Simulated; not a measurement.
InAs:
```xyz
2
Lattice="0.0000 3.0932 3.0932 3.0932 0.0000 3.0932 3.0932 3.0932 0.0000" Properties=species:S:1:pos:R:3 pbc="T T T"
As     4.6398     4.6398     4.6398
In     0.0000     0.0000     0.0000
```

Relaxed with PBE. Special points in fractions of this cell's reciprocal vectors: Γ (0.000, 0.000, 0.000); X (0.500, 0.000, 0.500); U (0.625, 0.250, 0.625); K (0.375, 0.375, 0.750); L (0.500, 0.500, 0.500); W (0.500, 0.250, 0.750).

**Question.** List the band energies nearest the Fermi level at these points for DFT-PBE with PAW potentials.

**Answer.** In eV from the Fermi level; about four levels below and three above (degenerate sets whole), none deeper than 8.9 eV; points with the same levels are listed once.

```tsv
k	below	above
Γ	-0.56 -0.02 -0.02 -0.02	3.87 3.87 3.87
X	-5.56 -2.12 -2.12	1.65 2.03 8.74
U	-5.44 -2.97 -1.77	2.11 4.10 7.01
L	-5.44 -0.91 -0.91	0.80 4.63 4.63
W	-5.44 -2.69 -2.59	3.90 4.26 4.80
```

Space group F-43m (zinc blende). The PBE relaxation kept the symmetry of its start; phonons on a q-mesh show no instability. The measured gap is 0.44 eV (E0, Γ; static lattice; as given in arXiv:2302.06325), which this level misses. The Fermi level of a semimetal is unsure by some 0.05 eV on such meshes. Spin–orbit coupling is left out wherever it is not named.

Potentials: the later of the program's two PAW sets.
